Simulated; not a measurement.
**NO (doublet): the correlation ladder at distance N1–O2 = 3.823 Å, 6-31G**

Aim: climb from Hartree-Fock through coupled cluster and multireference methods for NO (doublet) at one geometry and basis, and see what each rung misses.

Computed with an electronic-structure code, Gaussian basis. Level: 6-31G, core rule «outside noble gas», up to 2 orbitals frozen.

The runs, in order: UHF; CCSD(T) on ROHF; CCSD(T) on UHF; BCCD(T) on ROHF; CISD; CCSDT(Q) on ROHF; CCSDT(Q) on UHF; CISDTQ; CCSDTQ on UHF; CASSCF and MRCISD+Q, 3 electrons in 3 orbitals; CASSCF and NEVPT2, 3 electrons in 3 orbitals; CASSCF and MRCISD+Q, 11 electrons in 8 orbitals; CASSCF and NEVPT2, 11 electrons in 8 orbitals; Full CI.

38 further runs of the same task are left out: 7 for a known fault of the program, 20 that didn't finish, 11 set aside as unsound or not needed.

## Step 1: What is computed

The geometry derives from a PBE0/def2-TZVP stationary point (not a proven minimum). One bond is set to the value named and the two fragments are kept rigid.

2 atoms, charge 0, spin multiplicity 2.

Atoms are counted from 1 here; the program's logs count them from 0.

No contacts short enough for the rule that draws bonds.

In the tables R marks a restricted open-shell determinant and U an unrestricted one; 'pair' is the active space of 3 electrons in 3 orbitals; 'valence' is the active space of 11 electrons in 8 orbitals; energies count from the table's Hartree-Fock row.

## Step 2: UHF

Input file in.yaml:

```yaml
crystal:
  periodic: [false, false, false]
  atoms:
    - {symbol: N, position_ang: [0.000000, 0.000000, 0.000000]}
    - {symbol: O, position_ang: [0.000000, 0.000000, 3.823000]}
basis:
  gaussian: {orbitals: 6-31G}
magnetization: {spin_polarized: true, initial_magnetization: 1}
hamiltonian: {xc: hf}
output: {orbitals: {seedname: orbitals}}
```

Launch:

```
$ dft run in.yaml --threads 1 --pin off --events-out ev --progress --plain --max-ram 2393MiB
```

The log of the run:

```text
Functional definition: HF
  name "HF"
  cite "Fock, Z. Phys. 61, 126 (1930) doi:10.1007/BF01340294"
  parent pbe
  exchange = exact_x
  correlation = 0
207 factors; integrals over basis functions are off by at most 2.5e-4 eV
mean field evaluation 1: about -3458.3645 eV, gradient 5.5e1 eV
mean field evaluation 2: about -3458.3654 eV, gradient 5.5e1 eV
mean field evaluation 4: about -3367.9303 eV, gradient 9.5e1 eV
mean field evaluation 8: about -3507.0509 eV, gradient 8.4e0 eV
mean field evaluation 16: about -3507.8980 eV, gradient 2.3e0 eV
mean field evaluation 32: about -3511.5959 eV, gradient 5.4e-3 eV
mean field evaluation 64: about -3514.7311 eV, gradient 1.9e0 eV
mean field evaluation 96: about -3514.7691 eV, gradient 9.3e-4 eV
mean field evaluation 128: about -3514.6812 eV, gradient 3.1e0 eV
mean field evaluation 160: about -3512.7733 eV, gradient 2.5e-1 eV
mean field evaluation 192: about -3368.9749 eV, gradient 9.4e1 eV
mean field -3514.76912942 eV, -129.1653831102 hartree, gradient 1.6e-6 eV, S^2 2.758062; 5 other end points of the search recorded, 0 dependent functions left out
reference -3514.76912942 eV, -129.1653831102 hartree; 8, 7 occupied and 10, 11 virtual orbitals, 207 factors
Total energy: -3514.76912942 eV, -129.1653831102 hartree
```

Run time: 0.3 s. Hardware: 1 thread of Arm Neoverse V2, shared host.

From the report: ⟨S²⟩ of the determinant 2.758 (pure doublet: 0.75). The determinant is far from a pure spin state, so its energy mixes those of several spin states (harmless only where they are near-degenerate, as at dissociation).

## Step 3: CCSD(T) on ROHF

Input file in.yaml:

```yaml
crystal:
  periodic: [false, false, false]
  atoms:
    - {symbol: N, position_ang: [0.000000, 0.000000, 0.000000]}
    - {symbol: O, position_ang: [0.000000, 0.000000, 3.823000]}
basis:
  gaussian: {orbitals: 6-31G}
magnetization: {spin_polarized: false, initial_magnetization: 1}
correlation: {method: ccsd_t, electrons: outside_noble_gas}
output: {forces: true}
```

Launched as before.

The log of the run, shortened:

```text
Functional definition: HF
  name "HF"
  cite "Fock, Z. Phys. 61, 126 (1930) doi:10.1007/BF01340294"
  parent pbe
[...]
207 factors; integrals over basis functions are off by at most 2.5e-4 eV
[...]
mean field -3507.51290342 eV, -128.8987217229 hartree, gradient 7.5e-7 eV, S^2 0.750000; 29 other end points of the search recorded, 0 dependent functions left out
[...]
determinant -3507.51290342 eV, -128.8987217229 hartree, with singles and doubles -3511.64670396 eV, -129.0506360909 hartree
determinant -3507.50235852 eV, -128.8983342051 hartree, with singles and doubles -3511.71963138 eV, -129.0533161240 hartree
determinant -3507.49864700 eV, -128.8981978091 hartree, with singles and doubles -3511.71746584 eV, -129.0532365420 hartree
determinant -3507.49306484 eV, -128.8979926687 hartree, with singles and doubles -3511.72727423 eV, -129.0535969936 hartree
determinant -3507.48792099 eV, -128.8978036358 hartree, with singles and doubles -3511.72424944 eV, -129.0534858347 hartree
[...]
reference -3507.46742038 eV, -128.8970502520 hartree; 6, 5 occupied and 10, 11 virtual orbitals, 207 factors
second order -2.96739543 eV of doubles, -0.00671524 eV of singles
cycle   1  -4.31114150 eV  change   -6.9e-7 eV  update   9.7e-6
[...]
cycle 140  -4.31114699 eV  change    7.0e-8 eV  update   1.3e-6
perturbative correction -0.28500013 eV, -0.0104735616 hartree
WARN: these amplitudes may be one of several solutions (largest doubles amplitude 0.52, level shift 0.00 eV)
WARN: in the space of 8 natural orbitals, full CI finds another state of this spin 4.946 eV below this run's state, or below the method's energy where it doesn't find this run's state
[...]
the multipliers restart with 30 DIIS vectors
WARN: the method's energy lies above the unrestricted determinant's, so it is not that of the lowest state
Total energy: -3512.06356750 eV, -129.0659555434 hartree
Atom 0 at     0.000000     0.000000     0.000000 Å, force     0.000000    -0.000000     0.022978 eV/Å
Atom 1 at     0.000000     0.000000     3.823000 Å, force    -0.000000     0.000000    -0.022978 eV/Å
Dipole moment:    -0.000000     0.000000    -0.002472 e Å
```

Wall time 9.5 s (1 thread of Arm Neoverse V2, shared host).

From the report: correlation -4.5961 eV; T1 0.005; largest double amplitude 0.52. The report flags that the cluster equations may have other roots.

## Step 4: CCSD(T) on UHF

in.yaml: that of step 3 with these lines changed.

```diff
@@ -7,3 +7,3 @@
   gaussian: {orbitals: 6-31G}
-magnetization: {spin_polarized: false, initial_magnetization: 1}
+magnetization: {spin_polarized: true, initial_magnetization: 1}
 correlation: {method: ccsd_t, electrons: outside_noble_gas}
```

Launched as before.

The log of the run, shortened:

```text
Functional definition: HF
  name "HF"
  cite "Fock, Z. Phys. 61, 126 (1930) doi:10.1007/BF01340294"
  parent pbe
[...]
207 factors; integrals over basis functions are off by at most 2.5e-4 eV
[...]
mean field -3514.76912942 eV, -129.1653831102 hartree, gradient 1.4e-10 eV, S^2 2.758062; 29 other end points of the search recorded, 0 dependent functions left out
determinant -3514.76912942 eV, -129.1653831102 hartree, with singles and doubles -3517.26609279 eV, -129.2571448214 hartree
determinant -3514.76886675 eV, -129.1653734572 hartree, with singles and doubles -3517.26597077 eV, -129.2571403371 hartree
determinant -3512.77564959 eV, -129.0921240775 hartree, with singles and doubles -3514.29833819 eV, -129.1480818515 hartree
determinant -3512.77523711 eV, -129.0921089190 hartree, with singles and doubles -3513.46089887 eV, -129.1173065241 hartree
[...]
determinant -3511.59384307 eV, -129.0486934892 hartree, with singles and doubles -3516.62580881 eV, -129.2336148194 hartree
determinant -3507.52564605 eV, -128.8991900061 hartree, with no singles and doubles
2 core orbitals not correlated: weight in the atoms' cores, before any rotation towards them, 1.000 or more for the frozen orbitals, at most 0.000 for the correlated occupied ones
reference -3514.76912942 eV, -129.1653831102 hartree; 6, 5 occupied and 10, 11 virtual orbitals, 207 factors
second order -2.08323126 eV of doubles, -0.00000000 eV of singles
cycle   1  -2.49697895 eV  change   -1.2e-6 eV  update   5.2e-6
[...]
cycle  11  -2.49698015 eV  change   2.3e-11 eV  update  9.6e-10
perturbative correction -0.01353220 eV, -0.0004972992 hartree
[...]
Total energy: -3517.27964178 eV, -129.2576427375 hartree
Atom 0 at     0.000000     0.000000     0.000000 Å, force     0.000000    -0.000000     0.007979 eV/Å
Atom 1 at     0.000000     0.000000     3.823000 Å, force     0.000000    -0.000000    -0.007979 eV/Å
Dipole moment:     0.000000     0.000000     0.003150 e Å
```

It took 4.1 s on 1 thread of Arm Neoverse V2, shared host.

From the report: ⟨S²⟩ of the determinant 2.758 (pure doublet: 0.75); correlation -2.5105 eV; T1 0.004; largest double amplitude 0.04. The determinant is far from a pure spin state, so its energy mixes those of several spin states (harmless only where they are near-degenerate, as at dissociation).

## Step 5: BCCD(T) on ROHF

Input file in.yaml:

```yaml
crystal:
  periodic: [false, false, false]
  atoms:
    - {symbol: N, position_ang: [0.000000, 0.000000, 0.000000]}
    - {symbol: O, position_ang: [0.000000, 0.000000, 3.823000]}
basis:
  gaussian: {orbitals: 6-31G}
magnetization: {spin_polarized: false, initial_magnetization: 1}
correlation: {method: bccd_t, electrons: outside_noble_gas}
```

Same command.

The log of the run, shortened:

```text
Functional definition: HF
  name "HF"
  cite "Fock, Z. Phys. 61, 126 (1930) doi:10.1007/BF01340294"
  parent pbe
[...]
207 factors; integrals over basis functions are off by at most 2.5e-4 eV
[...]
mean field -3507.51290342 eV, -128.8987217229 hartree, gradient 7.5e-7 eV, S^2 0.750000; 29 other end points of the search recorded, 0 dependent functions left out
[...]
determinant -3507.51290342 eV, -128.8987217229 hartree, with singles and doubles -3511.64670396 eV, -129.0506360909 hartree
determinant -3507.50235852 eV, -128.8983342051 hartree, with singles and doubles -3511.71963138 eV, -129.0533161240 hartree
determinant -3507.49864700 eV, -128.8981978091 hartree, with singles and doubles -3511.71746584 eV, -129.0532365420 hartree
determinant -3507.49306484 eV, -128.8979926687 hartree, with singles and doubles -3511.72727423 eV, -129.0535969936 hartree
determinant -3507.48792099 eV, -128.8978036358 hartree, with singles and doubles -3511.72424944 eV, -129.0534858347 hartree
[...]
determinant -3507.46742038 eV, -128.8970502520 hartree, with singles and doubles -3511.77856119 eV, -129.0554817546 hartree
[...]
unrestricted determinant -3514.76912942 eV, -129.1653831102 hartree, S^2 2.7581
2 core orbitals not correlated: weight in the atoms' cores, before any rotation towards them, 1.000 or more for the frozen orbitals, at most 0.000 for the correlated occupied ones
reference -3507.46742038 eV, -128.8970502520 hartree; 6, 5 occupied and 10, 11 virtual orbitals, 207 factors
second order -2.96739543 eV of doubles, -0.00671524 eV of singles
cycle   1  -4.31123354 eV  change   -9.3e-5 eV  update   1.6e-3
[...]
cycle  31  -4.31105468 eV  change   -2.4e-6 eV  update   9.7e-6
perturbative correction -0.28614590 eV, -0.0105156680 hartree
WARN: these amplitudes may be one of several solutions (largest doubles amplitude 0.52, level shift 0.00 eV)
WARN: in the space of 8 natural orbitals, full CI finds another state of this spin 4.947 eV below this run's state, or below the method's energy where it doesn't find this run's state
WARN: the method's energy lies above the unrestricted determinant's, so it is not that of the lowest state
Total energy: -3512.06462096 eV, -129.0659942573 hartree
```

It took 5.5 s on 1 thread of Arm Neoverse V2, shared host.

From the report: correlation -4.5972 eV; largest double amplitude 0.52. The report flags that the cluster equations may have other roots.

## Step 6: CISD

in.yaml: that of step 5 with these lines changed.

```diff
@@ -8,2 +8,2 @@
 magnetization: {spin_polarized: false, initial_magnetization: 1}
-correlation: {method: bccd_t, electrons: outside_noble_gas}
+correlation: {active_space: {ras: {orbitals: [5, 1, 10], electrons: 11, max_holes: 2, max_particles: 2}, fixed_orbitals: true}}
```

Launched as before.

The log of the run, shortened:

```text
Functional definition: HF
  name "HF"
  cite "Fock, Z. Phys. 61, 126 (1930) doi:10.1007/BF01340294"
  parent pbe
[...]
207 factors; integrals over basis functions are off by at most 2.5e-4 eV
[...]
mean field -3507.51290342 eV, -128.8987217229 hartree, gradient 7.5e-7 eV, S^2 0.750000; 27 other end points of the search recorded, 0 dependent functions left out
reference -3507.51290342 eV, -128.8987217229 hartree; 8, 7 occupied and 10, 11 virtual orbitals, 207 factors
state -3514.57704041 eV, -129.1583239692 hartree
Total energy: -3514.57704041 eV, -129.1583239692 hartree
```

Wall time 0.81 s (1 thread of Arm Neoverse V2, shared host).

From the report: 1,507 determinants.

## Step 7: CCSDT(Q) on ROHF

in.yaml: that of step 6 with these lines changed.

```diff
@@ -8,2 +8,2 @@
 magnetization: {spin_polarized: false, initial_magnetization: 1}
-correlation: {active_space: {ras: {orbitals: [5, 1, 10], electrons: 11, max_holes: 2, max_particles: 2}, fixed_orbitals: true}}
+correlation: {method: ccsdt_q, electrons: outside_noble_gas}
```

The command is unchanged.

The log of the run:

```text
Functional definition: HF
  name "HF"
  cite "Fock, Z. Phys. 61, 126 (1930) doi:10.1007/BF01340294"
  parent pbe
  exchange = exact_x
  correlation = 0
310 factors; integrals over basis functions are off by at most 2.7e-8 eV
mean field evaluation 1: about -3458.1017 eV, gradient 7.6e1 eV
mean field evaluation 2: about -3458.1017 eV, gradient 7.6e1 eV
mean field evaluation 4: about -3367.6510 eV, gradient 1.3e2 eV
mean field evaluation 8: about -3499.0264 eV, gradient 5.0e1 eV
mean field evaluation 16: about -3507.5129 eV, gradient 1.3e-5 eV
mean field evaluation 32: about -3507.4657 eV, gradient 4.6e-1 eV
mean field evaluation 64: about -3507.4861 eV, gradient 1.0e-1 eV
mean field evaluation 96: about -3507.4753 eV, gradient 4.9e-2 eV
mean field evaluation 128: about -3507.5049 eV, gradient 3.8e-3 eV
mean field evaluation 160: about -3507.4937 eV, gradient 6.9e-2 eV
mean field evaluation 192: about -3507.4942 eV, gradient 9.6e-2 eV
mean field evaluation 224: about -3507.5129 eV, gradient 9.6e-3 eV
mean field evaluation 256: about -3507.5009 eV, gradient 1.6e-1 eV
mean field evaluation 288: about -3507.4755 eV, gradient 5.1e-1 eV
mean field evaluation 320: about -3507.4931 eV, gradient 2.4e-6 eV
mean field evaluation 352: about -3507.4986 eV, gradient 2.1e-2 eV
mean field evaluation 384: about -3507.5118 eV, gradient 3.9e-1 eV
mean field evaluation 416: about -3507.4879 eV, gradient 1.6e-3 eV
mean field evaluation 448: about -3507.4940 eV, gradient 4.3e-1 eV
mean field evaluation 480: about -3507.4987 eV, gradient 4.2e-3 eV
mean field evaluation 512: about -3507.3293 eV, gradient 7.7e0 eV
mean field evaluation 544: about -3507.4795 eV, gradient 1.4e-2 eV
mean field evaluation 576: about -3507.5132 eV, gradient 9.8e-2 eV
mean field evaluation 608: about -3507.5035 eV, gradient 4.6e-2 eV
mean field evaluation 640: about -3507.4641 eV, gradient 3.7e0 eV
mean field evaluation 672: about -3507.5129 eV, gradient 1.6e-3 eV
mean field evaluation 704: about -3507.4762 eV, gradient 1.2e-2 eV
mean field evaluation 736: about -3507.4402 eV, gradient 3.6e0 eV
mean field evaluation 768: about -3499.5173 eV, gradient 1.9e-2 eV
mean field evaluation 800: about -3499.0707 eV, gradient 1.2e1 eV
mean field evaluation 832: about -3507.4795 eV, gradient 4.2e-4 eV
mean field evaluation 864: about -3507.4723 eV, gradient 2.5e0 eV
mean field evaluation 896: about -3507.4886 eV, gradient 8.1e-1 eV
mean field evaluation 928: about -3507.4861 eV, gradient 2.4e-2 eV
mean field evaluation 960: about -3507.4861 eV, gradient 6.3e-4 eV
mean field evaluation 992: about -3507.4860 eV, gradient 2.5e0 eV
mean field evaluation 1024: about -3507.4762 eV, gradient 6.4e-2 eV
mean field evaluation 1056: about -3507.3434 eV, gradient 7.7e0 eV
mean field evaluation 1088: about -3507.4861 eV, gradient 1.5e-2 eV
mean field evaluation 1120: about -3507.4864 eV, gradient 9.8e-2 eV
mean field evaluation 1152: about -3507.5024 eV, gradient 2.2e-4 eV
mean field evaluation 1184: about -3507.4983 eV, gradient 2.4e-1 eV
mean field evaluation 1216: about -3507.3239 eV, gradient 7.7e0 eV
mean field evaluation 1248: about -3507.4762 eV, gradient 1.1e-2 eV
mean field evaluation 1280: about -3507.4795 eV, gradient 1.6e-2 eV
mean field evaluation 1312: about -3507.4674 eV, gradient 4.7e-3 eV
mean field evaluation 1344: about -3507.4694 eV, gradient 2.7e-1 eV
mean field evaluation 1376: about -3507.4931 eV, gradient 8.0e-5 eV
mean field evaluation 1408: about -3507.4761 eV, gradient 9.5e-2 eV
mean field evaluation 1440: about -3507.4759 eV, gradient 4.4e-1 eV
mean field evaluation 1472: about -3507.4930 eV, gradient 1.2e-1 eV
mean field evaluation 1504: about -3507.3453 eV, gradient 7.6e0 eV
mean field evaluation 1536: about -3507.4762 eV, gradient 1.0e-2 eV
mean field evaluation 1568: about -3507.4878 eV, gradient 2.0e-1 eV
mean field evaluation 1600: about -3507.4973 eV, gradient 4.4e-2 eV
mean field -3507.51291644 eV, -128.8987222014 hartree, gradient 7.6e-7 eV, S^2 0.750000; 29 other end points of the search recorded, 0 dependent functions left out
[... 9 lines left out ...]
determinant -3507.51291644 eV, -128.8987222014 hartree, with singles and doubles -3511.64673064 eV, -129.0506370713 hartree
determinant -3507.50236897 eV, -128.8983345892 hartree, with singles and doubles -3511.71962388 eV, -129.0533158487 hartree
determinant -3507.49865756 eV, -128.8981981972 hartree, with singles and doubles -3511.71745389 eV, -129.0532361029 hartree
determinant -3507.49308692 eV, -128.8979934803 hartree, with singles and doubles -3511.72732603 eV, -129.0535988974 hartree
determinant -3507.48792946 eV, -128.8978039470 hartree, with singles and doubles -3511.72429611 eV, -129.0534875499 hartree
determinant -3507.48610687 eV, -128.8977369680 hartree, with singles and doubles -3511.72449871 eV, -129.0534949954 hartree
determinant -3507.47948638 eV, -128.8974936697 hartree, with singles and doubles -3511.72047900 eV, -129.0533472737 hartree
determinant -3507.47621713 eV, -128.8973735266 hartree, with singles and doubles -3511.71901048 eV, -129.0532933067 hartree
determinant -3507.46742540 eV, -128.8970504367 hartree, with singles and doubles -3511.71423980 eV, -129.0531179873 hartree
determinant -3507.51291644 eV, -128.8987222014 hartree, with no singles and doubles
determinant -3507.50236897 eV, -128.8983345892 hartree, with singles and doubles -3511.78953616 eV, -129.0558850774 hartree
determinant -3507.49865756 eV, -128.8981981972 hartree, with singles and doubles -3511.78821162 eV, -129.0558364014 hartree
determinant -3507.49308692 eV, -128.8979934803 hartree, with singles and doubles -3511.78644711 eV, -129.0557715571 hartree
determinant -3507.48792946 eV, -128.8978039470 hartree, with singles and doubles -3511.78431614 eV, -129.0556932451 hartree
determinant -3507.48610687 eV, -128.8977369680 hartree, with singles and doubles -3511.78429145 eV, -129.0556923381 hartree
determinant -3507.47948638 eV, -128.8974936697 hartree, with singles and doubles -3511.78184018 eV, -129.0556022555 hartree
determinant -3507.47621713 eV, -128.8973735266 hartree, with singles and doubles -3511.78103163 eV, -129.0555725417 hartree
determinant -3507.46742540 eV, -128.8970504367 hartree, with singles and doubles -3511.77860492 eV, -129.0554833618 hartree
[... 1 line left out ...]
unrestricted determinant -3514.76915610 eV, -129.1653840906 hartree, S^2 2.7581
2 core orbitals not correlated: weight in the atoms' cores, before any rotation towards them, 1.000 or more for the frozen orbitals, at most 0.000 for the correlated occupied ones
[... 1 line left out ...]
second order -2.96745093 eV of doubles, -0.00671526 eV of singles
[... 334 lines left out ...]
the amplitudes didn't converge, or were refused; trying again from the screening CCSD amplitudes
[... 344 lines left out ...]
Error: not converged in 300 cycles: update norm 1.000e-3, energy change -2.663e-6 eV, smallest ratio of the change in the update to the step in singles and doubles: 7.1e-3
```

Wall time 31 s (1 thread of Arm Neoverse V2, shared host).

The run did not converge; it gives no energy for the table.

## Step 8: CCSDT(Q) on UHF

in.yaml: that of step 7 with these lines changed.

```diff
@@ -7,3 +7,3 @@
   gaussian: {orbitals: 6-31G}
-magnetization: {spin_polarized: false, initial_magnetization: 1}
+magnetization: {spin_polarized: true, initial_magnetization: 1}
 correlation: {method: ccsdt_q, electrons: outside_noble_gas}
```

Same command.

The log of the run, shortened:

```text
Functional definition: HF
  name "HF"
  cite "Fock, Z. Phys. 61, 126 (1930) doi:10.1007/BF01340294"
  parent pbe
[...]
310 factors; integrals over basis functions are off by at most 2.7e-8 eV
[...]
mean field -3514.76915610 eV, -129.1653840906 hartree, gradient 7.8e-12 eV, S^2 2.758062; 33 other end points of the search recorded, 0 dependent functions left out
determinant -3514.76915610 eV, -129.1653840906 hartree, with singles and doubles -3517.26615450 eV, -129.2571470894 hartree
determinant -3514.76887976 eV, -129.1653739351 hartree, with singles and doubles -3517.26601786 eV, -129.2571420679 hartree
determinant -3512.77567625 eV, -129.0921250573 hartree, with singles and doubles -3514.29857038 eV, -129.1480903845 hartree
determinant -3512.77526245 eV, -129.0921098505 hartree, with singles and doubles -3513.45985477 eV, -129.1172681540 hartree
[...]
determinant -3511.59390843 eV, -129.0486958908 hartree, with singles and doubles -3516.62586632 eV, -129.2336169327 hartree
determinant -3511.59386422 eV, -129.0486942661 hartree, with singles and doubles -3516.62582031 eV, -129.2336152417 hartree
determinant -3507.52565919 eV, -128.8991904888 hartree, with singles and doubles -3511.79385951 eV, -129.0560439577 hartree
2 core orbitals not correlated: weight in the atoms' cores, before any rotation towards them, 1.000 or more for the frozen orbitals, at most 0.000 for the correlated occupied ones
reference -3514.76915610 eV, -129.1653840906 hartree; 6, 5 occupied and 10, 11 virtual orbitals, 310 factors
second order -2.08326820 eV of doubles, -0.00000000 eV of singles
cycle   1  -2.38587549 eV  change   -3.0e-1 eV  update   3.2e-2
[...]
cycle  36  -2.51358486 eV  change    1.2e-8 eV  update   8.9e-7
perturbative correction -0.00071735 eV, -0.0000263622 hartree
Total energy: -3517.28345831 eV, -129.2577829925 hartree
```

Run time: 12 s. Hardware: 1 thread of Arm Neoverse V2, shared host.

From the report: ⟨S²⟩ of the determinant 2.758 (pure doublet: 0.75); correlation -2.5143 eV; T1 0.003; largest double amplitude 0.05. The determinant is far from a pure spin state, so its energy mixes those of several spin states (harmless only where they are near-degenerate, as at dissociation).

[end of part 1 of 2]
